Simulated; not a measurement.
**Data sheet: WS$_{2}$ (DFT)**

WS2:
```yaml
crystal:
  lattice:
    - [3.12682, 0.00000, 0.00000]
    - [-1.56341, 2.70791, 0.00000]
    - [0.00000, 0.00000, 12.15594]
  atoms:
    - { symbol: W, position: [0.33333, 0.66667, 0.25000] }
    - { symbol: W, position: [0.66667, 0.33333, 0.75000] }
    - { symbol: S, position: [0.33333, 0.66667, 0.62150] }
    - { symbol: S, position: [0.66667, 0.33333, 0.12150] }
    - { symbol: S, position: [0.66667, 0.33333, 0.37850] }
    - { symbol: S, position: [0.33333, 0.66667, 0.87850] }
```

Space group P6_3/mmc (No. 194); conventional cell a = 3.1268 Å, b = 3.1268 Å, c = 12.1559 Å, α = 90.00°, β = 90.00°, γ = 120.00°.

Method: LDA (plane waves, PAW). Geometry: relaxed at this level of theory. Other levels are named where they apply.

Cell and energy:

| Item | Value |
|---|---|
| Volume per atom | 17.15 Å³ |
| Density | 8.00 g/cm³ |
| Formation energy from the elements (no fitted shifts) | -92 kJ/mol of atoms |

Electronic structure:

| Quantity | Value |
|---|---|
| Band gap | 0.83 eV (indirect) |
| Valence-band maximum | at Γ |
| Conduction-band minimum | on the K–Γ line, 47 % of the way from K (6 equivalent valleys) |
| Smallest direct gap on the standard path | 1.88 eV |
| Electron effective mass | 0.42, 0.48, 0.52 mₑ (principal values) |
| Hole effective mass | 0.58, 0.58, 0.81 mₑ (principal values) |

Mechanics:

| Property | Result |
|---|---|
| Elastic constants (relaxed ions, GPa) | C11 = 263, C12 = 56.3, C13 = 10.5, C33 = 51.4, C44 = 20.4 |
| Mechanical stability | stable (all eigenvalues of C positive) |
| Hill bulk and shear moduli | 61.9 and 48.0 GPa |
| Young's modulus | 114 GPa |
| Poisson's ratio | 0.19 |
| Debye temperature from the elastic constants | 312 K |

Dielectric response:

| Property | Result |
|---|---|
| Electronic dielectric constant ε∞ (DFPT) | 14.1 (xx = yy), 6.79 (zz) |
| Static dielectric constant ε0 (ions relaxed, cell fixed) | 14.2 (xx = yy), 6.83 (zz) |
| Born charges (a third of the trace) | W -0.68, S +0.34 e |

Phonons:

| Quantity | Value |
|---|---|
| Highest zone-centre frequency (without LO–TO term) | 441 cm^-1 |
| Zone-centre stability | no imaginary mode at Γ |
| Dynamical stability on the path | stable (no imaginary branch) |
| Zero-point energy | 53.0 meV/atom |
| Vibrational entropy at 300 K | 22.4 J/(K·mol of atoms) |

Measured values beside these (the calculation is for a static lattice, so differences also hold thermal and zero-point effects unless the basis says static lattice):

| quantity | measured | LDA | basis and source |
|---|---|---|---|
| gap (eV) | 1.35 | 0.83 (no spin–orbit coupling) | bulk 2H; room temperature; as given in Carlos M. O. Bastos, Rafael Besse, Juarez L. F. Da Silva et al., Physical Review Materials (2019), arXiv:1903.08112 |
| a (Å) | 3.153 | 3.127 | room temperature; 300 K; as given in arXiv:1605.07067 |
| c (Å) | 12.323 | 12.156 | room temperature; 300 K; as given in arXiv:1605.07067 |
| C33 (GPa) | 60.0 | 51.4 | temperature not stated; as given in T Björkman, A Gulans, A V Krasheninnikov et al., Journal of Physics Condensed Matter (2012), arXiv:1206.3542 |
| ΔH_f (eV/atom) | -0.90 | -0.96 | room temperature; 298 K; as given in Amanda Wang, Ryan Kingsbury, Matthew McDermott et al., Scientific Reports (2021), doi:10.1038/s41598-021-94550-5 |

The cell was relaxed with LDA under the symmetry of its start. The run is not spin-polarised. A crystal of weakly bound layers computed without a dispersion correction: the cell and the soft elastic constants depend strongly on that. The references are the lowest solids computed at this level, not always the standard phases. Spin–orbit coupling is left out wherever it is not named.

Potentials: the later of the program's two PAW sets.
